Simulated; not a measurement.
# H2O (singlet): one geometry, many settings at distance O1–H2 = 0.960 Å

Aim: run H2O (singlet) at one geometry under a spread of methods and options, and see what each costs and gives.

The runs use an electronic-structure code, Gaussian basis; the settings change from run to run.

28 further runs of the same task are left out: 1 for a mislabelled method, 21 that didn't finish, 6 set aside as unsound or not needed.

## Step 1: The system

The geometry derives from a PBE0/def2-TZVP stationary point (not a proven minimum). One bond is set to the value named and the two fragments are kept rigid.

3 atoms, charge 0, spin multiplicity 1.

Atoms are counted from 1 here; the program's logs count them from 0.

Bond lengths: O1–H2 0.960 Å, O1–H3 0.960 Å. Angles: H2–O1–H3 105.1°.

Geometry (Å):

```
O     0.00000   -0.06532    0.00000
H     0.00000    0.51841   -0.76155
H     0.00000    0.51841    0.76155
```

## Step 2: CCSDT on RHF/6-31G

The input, in.yaml:

```yaml
crystal:
  periodic: [false, false, false]
  atoms:
    - {symbol: O, position_ang: [0.000000, -0.065318, 0.000000]}
    - {symbol: H, position_ang: [0.000000, 0.518410, -0.761550]}
    - {symbol: H, position_ang: [0.000000, 0.518410, 0.761550]}
basis:
  gaussian: {orbitals: 6-31G}
magnetization: {spin_polarized: false}
correlation: {method: ccsdt, electrons: all}
scf: {lower_state_search: light}
```

The run is started by

```
> dft run in.yaml --threads 1 --pin off --events-out ev --progress --plain --max-ram 2393MiB
```

The log of the run:

```text
Functional definition: HF
  name "HF"
  cite "Fock, Z. Phys. 61, 126 (1930) doi:10.1007/BF01340294"
  parent pbe
  exchange = exact_x
  correlation = 0
222 factors; integrals over basis functions are off by at most 2.2e-8 eV
mean field evaluation 1: about -2066.0317 eV, gradient 2.9e1 eV
mean field evaluation 2: about -2066.0306 eV, gradient 2.9e1 eV
mean field evaluation 4: about -2067.6288 eV, gradient 1.3e0 eV
mean field evaluation 8: about -2067.6341 eV, gradient 2.3e-3 eV
mean field evaluation 16: about -2067.6309 eV, gradient 2.1e-1 eV
mean field -2067.63411308 eV, -75.9841521630 hartree, gradient 2.1e-6 eV, S^2 0.000000; 0 other end points of the search recorded, 0 dependent functions left out
reference -2067.63411308 eV, -75.9841521630 hartree; 5, 5 occupied and 8, 8 virtual orbitals, 222 factors
second order -3.50954643 eV of doubles, -0.00000000 eV of singles
cycle   1  -3.57065795 eV  change   -6.1e-2 eV  update   3.7e-2
cycle   2  -3.68589544 eV  change   -1.2e-1 eV  update   1.3e-2
cycle   3  -3.71712318 eV  change   -3.1e-2 eV  update   5.0e-3
cycle   4  -3.71666957 eV  change    4.5e-4 eV  update   9.6e-4
cycle   5  -3.71680170 eV  change   -1.3e-4 eV  update   3.7e-4
cycle   6  -3.71682306 eV  change   -2.1e-5 eV  update   1.2e-4
cycle   7  -3.71675000 eV  change    7.3e-5 eV  update   3.5e-5
cycle   8  -3.71675375 eV  change   -3.8e-6 eV  update   9.3e-6
cycle   9  -3.71675370 eV  change    5.0e-8 eV  update   1.9e-6
cycle  10  -3.71675262 eV  change    1.1e-6 eV  update   6.8e-7
Total energy: -2071.35086570 eV, -76.1207403024 hartree
```

It took 0.24 s on 1 thread of Intel Xeon Platinum 8488C, shared host.

From the report: correlation -3.7168 eV; T1 0.005; largest double amplitude 0.05.

## Step 3: NEVPT2(2,5)/cc-pVDZ

The input, in.yaml:

```yaml
crystal:
  periodic: [false, false, false]
  atoms:
    - {symbol: O, position_ang: [0.000000, -0.065318, 0.000000]}
    - {symbol: H, position_ang: [0.000000, 0.518410, -0.761550]}
    - {symbol: H, position_ang: [0.000000, 0.518410, 0.761550]}
basis:
  gaussian: {orbitals: cc-pVDZ}
correlation: {method: sc_nevpt2, electrons: outside_noble_gas, active_space: {window: {electrons: 2, orbitals: 5}}}
scf: {lower_state_search: full}
```

Same command.

The log of the run:

```text
Functional definition: HF
  name "HF"
  cite "Fock, Z. Phys. 61, 126 (1930) doi:10.1007/BF01340294"
  parent pbe
  exchange = exact_x
  correlation = 0
217 factors; integrals over basis functions are off by at most 1.1e-3 eV
mean field evaluation 1: about -2067.2028 eV, gradient 3.0e1 eV
mean field evaluation 2: about -2067.2030 eV, gradient 3.0e1 eV
mean field evaluation 4: about -2068.7836 eV, gradient 1.4e0 eV
mean field evaluation 8: about -2068.7908 eV, gradient 1.5e-5 eV
mean field -2068.79081899 eV, -76.0266603212 hartree, gradient 2.5e-6 eV, S^2 0.000000; 0 other end points of the search recorded, 0 dependent functions left out
reference -2068.79081899 eV, -76.0266603212 hartree; 5, 5 occupied and 19, 19 virtual orbitals, 217 factors
state -2069.58487458 eV, -76.0558413257 hartree
state -2069.58487458 eV, -76.0558413257 hartree; corrected -2074.40118881 eV, -76.2328376093 hartree
Total energy: -2074.40118881 eV, -76.2328376093 hartree
```

Run time: 0.36 s. Hardware: 1 thread of Intel Xeon Platinum 8488C, shared host.

From the report: 17 determinants; active occupations 1.98, 0.02, 0.00, 0.00, 0.00.

## Step 4: MRCISD+Q(relaxed)(4,2)/def2-SVP

The input, in.yaml:

```yaml
crystal:
  periodic: [false, false, false]
  atoms:
    - {symbol: O, position_ang: [0.000000, -0.065318, 0.000000]}
    - {symbol: H, position_ang: [0.000000, 0.518410, -0.761550]}
    - {symbol: H, position_ang: [0.000000, 0.518410, 0.761550]}
basis:
  gaussian: {orbitals: def2-SVP}
correlation: {method: fic_mrcisd_q_relaxed, electrons: outside_noble_gas, active_space: {window: {electrons: 4, orbitals: 2}}}
```

The command is unchanged.

The log of the run, cut to the lines that bear on the results:

```text
Functional definition: HF
  name "HF"
  cite "Fock, Z. Phys. 61, 126 (1930) doi:10.1007/BF01340294"
  parent pbe
[...]
234 factors; integrals over basis functions are off by at most 7.5e-4 eV
[...]
mean field -2067.00080757 eV, -75.9608786147 hartree, gradient 2.3e-6 eV, S^2 0.000000; 0 other end points of the search recorded, 0 dependent functions left out
reference -2067.00080757 eV, -75.9608786147 hartree; 5, 5 occupied and 19, 19 virtual orbitals, 234 factors
state -2067.00080757 eV, -75.9608786147 hartree
contracted CI cycle   1: correlation 0.00000000 eV, 0.0000000000 hartree, residual 2.62e1 eV
contracted CI cycle   2: correlation -5.37066751 eV, -0.1973683905 hartree, residual 3.54e0 eV
contracted CI cycle   3: correlation -5.50844858 eV, -0.2024317517 hartree, residual 8.15e-1 eV
contracted CI cycle   4: correlation -5.51595169 eV, -0.2027074858 hartree, residual 1.79e-1 eV
contracted CI cycle   5: correlation -5.51632262 eV, -0.2027211173 hartree, residual 4.64e-2 eV
contracted CI cycle   6: correlation -5.51635065 eV, -0.2027221473 hartree, residual 1.27e-2 eV
contracted CI cycle   7: correlation -5.51635307 eV, -0.2027222363 hartree, residual 3.72e-3 eV
contracted CI cycle   8: correlation -5.51635326 eV, -0.2027222430 hartree, residual 9.72e-4 eV
state -2067.00080757 eV, -75.9608786147 hartree; corrected -2072.80410402 eV, -76.1741458256 hartree
WARN: 2 active orbitals are nearly empty or full. The corrections depend on them more than the energy does, and are more stable in an active space without them
Total energy: -2072.80410402 eV, -76.1741458256 hartree
```

Wall time 0.45 s (1 thread of Intel Xeon Platinum 8488C, shared host).

From the report: 1 determinant; active occupations 2.00, 2.00. The report marks this result as in doubt.

## Step 5: CCSDT(Q) on RHF/6-31G

The input, in.yaml:

```yaml
crystal:
  periodic: [false, false, false]
  atoms:
    - {symbol: O, position_ang: [0.000000, -0.065318, 0.000000]}
    - {symbol: H, position_ang: [0.000000, 0.518410, -0.761550]}
    - {symbol: H, position_ang: [0.000000, 0.518410, 0.761550]}
basis:
  gaussian: {orbitals: 6-31G}
magnetization: {spin_polarized: false}
correlation: {method: ccsdt_q, electrons: all}
```

Launched as before.

The log of the run, cut to the lines that bear on the results:

```text
Functional definition: HF
  name "HF"
  cite "Fock, Z. Phys. 61, 126 (1930) doi:10.1007/BF01340294"
  parent pbe
[...]
222 factors; integrals over basis functions are off by at most 2.2e-8 eV
[...]
mean field -2067.63411308 eV, -75.9841521630 hartree, gradient 2.1e-6 eV, S^2 0.000000; 0 other end points of the search recorded, 0 dependent functions left out
reference -2067.63411308 eV, -75.9841521630 hartree; 5, 5 occupied and 8, 8 virtual orbitals, 222 factors
second order -3.50954643 eV of doubles, -0.00000000 eV of singles
cycle   1  -3.57065795 eV  change   -6.1e-2 eV  update   3.7e-2
[...]
cycle  10  -3.71675262 eV  change    1.1e-6 eV  update   6.8e-7
perturbative correction -0.01245516 eV, -0.0004577186 hartree
Total energy: -2071.36332086 eV, -76.1211980210 hartree
```

Run time: 0.39 s. Hardware: 1 thread of Intel Xeon Platinum 8488C, shared host.

From the report: correlation -3.7292 eV; T1 0.005; largest double amplitude 0.05.

## Step 6: CCSD on UHF/cc-pVTZ

in.yaml, as its differences from that of step 5:

```diff
@@ -7,4 +7,4 @@
 basis:
-  gaussian: {orbitals: 6-31G}
-magnetization: {spin_polarized: false}
-correlation: {method: ccsdt_q, electrons: all}
+  gaussian: {orbitals: cc-pVTZ, point_charges: [{charge: -0.50, position_ang: [3.583, 0.743, 0.400]}]}
+magnetization: {spin_polarized: true, initial_magnetization: 0}
+correlation: {method: ccsd, electrons: all}
```

Launched as before.

The log of the run, cut to the lines that bear on the results:

```text
Functional definition: HF
  name "HF"
  cite "Fock, Z. Phys. 61, 126 (1930) doi:10.1007/BF01340294"
  parent pbe
[...]
342 factors; integrals over basis functions are off by at most 6.6e-4 eV
[...]
mean field -2069.60360824 eV, -76.0565297752 hartree, gradient 2.0e-6 eV, S^2 0.000000; 0 other end points of the search recorded, 0 dependent functions left out
reference -2069.60360824 eV, -76.0565297752 hartree; 5, 5 occupied and 53, 53 virtual orbitals, 342 factors
second order -7.48752712 eV of doubles, -0.00000000 eV of singles
cycle   1  -7.49123160 eV  change   -3.7e-3 eV  update   3.8e-2
[...]
cycle   8  -7.64425276 eV  change    9.1e-6 eV  update   7.5e-6
Total energy: -2077.24786100 eV, -76.3374508826 hartree
```

Wall time 1.1 s (1 thread of Intel Xeon Platinum 8488C, shared host).

From the report: ⟨S²⟩ of the determinant 0.000 (pure singlet: 0.00); correlation -7.6443 eV; T1 0.006; largest double amplitude 0.05.

## Step 7: CCSDTQ on RHF/6-31G

The input, in.yaml:

```yaml
crystal:
  periodic: [false, false, false]
  atoms:
    - {symbol: O, position_ang: [0.000000, -0.065318, 0.000000]}
    - {symbol: H, position_ang: [0.000000, 0.518410, -0.761550]}
    - {symbol: H, position_ang: [0.000000, 0.518410, 0.761550]}
basis:
  gaussian: {orbitals: 6-31G, point_charges: [{charge: 1.00, position_ang: [4.796, -0.528, -0.439]}]}
magnetization: {spin_polarized: false}
hamiltonian: {pseudopotentials: {relativity: none}}
correlation: {method: ccsdtq, electrons: outside_noble_gas}
scf: {omitted_lower_state_checks: [cluster_reference]}
output: {forces: true}
```

Same command.

The log of the run, cut to the lines that bear on the results:

```text
Functional definition: HF
  name "HF"
  cite "Fock, Z. Phys. 61, 126 (1930) doi:10.1007/BF01340294"
  parent pbe
[...]
222 factors; integrals over basis functions are off by at most 2.2e-8 eV
[...]
mean field -2067.72720301 eV, -75.9875731548 hartree, gradient 2.0e-6 eV, S^2 0.000000; 0 other end points of the search recorded, 0 dependent functions left out
1 core orbitals not correlated: weight in the atoms' cores, before any rotation towards them, 1.000 or more for the frozen orbitals, at most 0.000 for the correlated occupied ones
reference -2067.72720301 eV, -75.9875731548 hartree; 4, 4 occupied and 8, 8 virtual orbitals, 222 factors
second order -3.47964179 eV of doubles, -0.00000000 eV of singles
cycle   1  -3.54417008 eV  change   -6.5e-2 eV  update   3.7e-2
[...]
cycle  11  -3.70068661 eV  change    1.7e-7 eV  update   4.0e-7
[...]
Total energy: -2071.42788962 eV, -76.1235708793 hartree
Atom 0 at     0.000000    -0.065318     0.000000 Å, force     0.562212    -0.540007    -0.025164 eV/Å
Atom 1 at     0.000000     0.518410    -0.761550 Å, force    -0.265267     0.310840    -1.103918 eV/Å
Atom 2 at     0.000000     0.518410     0.761550 Å, force    -0.242169     0.285643     1.120401 eV/Å
Dipole moment:    -0.009087     0.527804     0.003523 e Å
Checks for a lower state left out: cluster_reference
```

It took 1.5 s on 1 thread of Intel Xeon Platinum 8488C, shared host.

From the report: correlation -3.7007 eV; T1 0.006; largest double amplitude 0.05.

## Step 8: MRCISD+Q(2,7)/6-31G

The input, in.yaml:

```yaml
crystal:
  periodic: [false, false, false]
  atoms:
    - {symbol: O, position_ang: [0.000000, -0.065318, 0.000000]}
    - {symbol: H, position_ang: [0.000000, 0.518410, -0.761550]}
    - {symbol: H, position_ang: [0.000000, 0.518410, 0.761550]}
basis:
  gaussian: {orbitals: 6-31G}
correlation: {method: fic_mrcisd_q, electrons: outside_noble_gas, active_space: {window: {electrons: 2, orbitals: 7}, states: [{multiplicity: 1, weights: [1, 1, 1]}], root: 1}}
```

Launched as before.

The log of the run, cut to the lines that bear on the results:

```text
Functional definition: HF
  name "HF"
  cite "Fock, Z. Phys. 61, 126 (1930) doi:10.1007/BF01340294"
  parent pbe
[...]
222 factors; integrals over basis functions are off by at most 2.2e-8 eV
[...]
mean field -2067.63411308 eV, -75.9841521630 hartree, gradient 2.1e-6 eV, S^2 0.000000; 0 other end points of the search recorded, 0 dependent functions left out
reference -2067.63411308 eV, -75.9841521630 hartree; 5, 5 occupied and 8, 8 virtual orbitals, 222 factors
state -2067.48001819 eV, -75.9784892803 hartree
state -2059.69950942 eV, -75.6925608568 hartree
state -2057.53559596 eV, -75.6130385036 hartree
contracted CI cycle   1: correlation 0.00000000 eV, 0.0000000000 hartree, residual 1.81e1 eV
contracted CI cycle   2: correlation -3.41960657 eV, -0.1256682237 hartree, residual 3.54e0 eV
contracted CI cycle   3: correlation -3.59868539 eV, -0.1322492487 hartree, residual 8.64e-1 eV
[...]
state -2059.69950942 eV, -75.6925608568 hartree; corrected -2062.83778534 eV, -75.8078903696 hartree
contracted CI cycle   1: correlation 0.00000000 eV, 0.0000000000 hartree, residual 1.61e1 eV
contracted CI cycle   2: correlation -2.75334278 eV, -0.1011834808 hartree, residual 3.43e0 eV
contracted CI cycle   3: correlation -2.92860575 eV, -0.1076242762 hartree, residual 8.41e-1 eV
contracted CI cycle   4: correlation -2.93935682 eV, -0.1080193706 hartree, residual 1.76e-1 eV
contracted CI cycle   5: correlation -2.93985116 eV, -0.1080375375 hartree, residual 5.00e-2 eV
contracted CI cycle   6: correlation -2.93989689 eV, -0.1080392181 hartree, residual 1.45e-2 eV
contracted CI cycle   7: correlation -2.93990081 eV, -0.1080393620 hartree, residual 4.04e-3 eV
contracted CI cycle   8: correlation -2.93990104 eV, -0.1080393704 hartree, residual 9.07e-4 eV
state -2057.53559596 eV, -75.6130385036 hartree; corrected -2060.59944826 eV, -75.7256329990 hartree
Total energy: -2062.83778534 eV, -75.8078903696 hartree
```

Run time: 1.4 s. Hardware: 1 thread of Intel Xeon Platinum 8488C, shared host.

From the report: 17 determinants; active occupations (of the averaged states) 1.33, 0.33, 0.33, 0.01, 0.00, 0.00, 0.00.

## Step 9: HF/6-31G

The input, in.yaml:

```yaml
crystal:
  periodic: [false, false, false]
  atoms:
    - {symbol: O, position_ang: [0.000000, -0.065318, 0.000000]}
    - {symbol: H, position_ang: [0.000000, 0.518410, -0.761550]}
    - {symbol: H, position_ang: [0.000000, 0.518410, 0.761550]}
basis:
  gaussian: {orbitals: 6-31G, point_charges: [{charge: -0.50, position_ang: [4.990, 0.664, -0.609]}]}
magnetization: {spin_polarized: true, initial_magnetization: 0}
hamiltonian: {xc: hf}
accuracy: high
output: {orbitals: {seedname: orbitals}}
```

Same command.

The log of the run:

```text
Functional definition: HF
  name "HF"
  cite "Fock, Z. Phys. 61, 126 (1930) doi:10.1007/BF01340294"
  parent pbe
  exchange = exact_x
  correlation = 0
226 factors; integrals over basis functions are off by at most 2.9e-9 eV
mean field evaluation 1: about -2066.0269 eV, gradient 2.0e1 eV
mean field evaluation 2: about -2066.0258 eV, gradient 2.0e1 eV
mean field evaluation 4: about -2067.6254 eV, gradient 8.9e-1 eV
mean field evaluation 8: about -2067.6307 eV, gradient 1.6e-3 eV
mean field -2067.63070483 eV, -75.9840269121 hartree, gradient 2.4e-8 eV, S^2 0.000000; 0 other end points of the search recorded, 0 dependent functions left out
reference -2067.63070483 eV, -75.9840269121 hartree; 5, 5 occupied and 8, 8 virtual orbitals, 226 factors
Total energy: -2067.63070483 eV, -75.9840269121 hartree
```

It took 0.09 s on 1 thread of Intel Xeon Platinum 8488C, shared host.

From the report: ⟨S²⟩ of the determinant 0.000 (pure singlet: 0.00).

## Step 10: NEVPT4(SD)(6,4)/6-31G

The input, in.yaml:

```yaml
crystal:
  periodic: [false, false, false]
  atoms:
    - {symbol: O, position_ang: [0.000000, -0.065318, 0.000000]}
    - {symbol: H, position_ang: [0.000000, 0.518410, -0.761550]}
    - {symbol: H, position_ang: [0.000000, 0.518410, 0.761550]}
basis:
  gaussian: {orbitals: 6-31G}
correlation: {method: fic_nevpt4_sd, electrons: all, active_space: {window: {electrons: 6, orbitals: 4}}}
accuracy: high
```

Same command.

The log of the run:

```text
Functional definition: HF
  name "HF"
  cite "Fock, Z. Phys. 61, 126 (1930) doi:10.1007/BF01340294"
  parent pbe
  exchange = exact_x
  correlation = 0
228 factors; integrals over basis functions are off by at most 3.7e-9 eV
mean field evaluation 1: about -2066.0317 eV, gradient 2.9e1 eV
mean field evaluation 2: about -2066.0306 eV, gradient 2.9e1 eV
mean field evaluation 4: about -2067.6288 eV, gradient 1.3e0 eV
mean field evaluation 8: about -2067.6341 eV, gradient 2.3e-3 eV
mean field -2067.63411311 eV, -75.9841521640 hartree, gradient 1.2e-8 eV, S^2 0.000000; 0 other end points of the search recorded, 0 dependent functions left out
reference -2067.63411311 eV, -75.9841521640 hartree; 5, 5 occupied and 8, 8 virtual orbitals, 228 factors
state -2068.25949776 eV, -76.0071346260 hartree
state -2068.25949776 eV, -76.0071346260 hartree; corrected -2071.28137829 eV, -76.1181866874 hartree
Total energy: -2071.28137829 eV, -76.1181866874 hartree
```

Wall time 0.39 s (1 thread of Intel Xeon Platinum 8488C, shared host).

From the report: 10 determinants; active occupations 2.00, 2.00, 1.98, 0.02.

## Step 11: The runs in one table

 † marks a result that the program doubts.

```csv
level,correlated,functions,energy (eV),time
CCSDT on RHF/6-31G,all,13,-2071.3509,0.24 s
"NEVPT2(2,5)/cc-pVDZ",outside noble gas,24,-2074.4012,0.36 s
"MRCISD+Q(relaxed)(4,2)/def2-SVP †",outside noble gas,24,-2072.8041,0.45 s
CCSDT(Q) on RHF/6-31G,all,13,-2071.3633,0.39 s
CCSD on UHF/cc-pVTZ (beside a point charge),all,58,-2077.2479,1.1 s
CCSDTQ on RHF/6-31G (beside a point charge),outside noble gas,13,-2071.4279,1.5 s
"MRCISD+Q(2,7)/6-31G (excited root 1 of an average)",outside noble gas,13,-2062.8378,1.4 s
HF/6-31G (beside a point charge),,13,-2067.6307,0.09 s
"NEVPT4(SD)(6,4)/6-31G",all,13,-2071.2814,0.39 s
```

## Step 12: What came out

| quantity | value |
| --- | --- |
| runs | 9 |
| quickest | HF/6-31G (beside a point charge), 0.09 s |
| slowest | CCSDTQ on RHF/6-31G (beside a point charge), 1.5 s |

What this shows: Total energies in different bases, with other cores or another treatment of relativity can't be set against each other. CCSDTQ on RHF/6-31G (beside a point charge) took 17 times as long as HF/6-31G (beside a point charge); the jobs differ in more than the method.
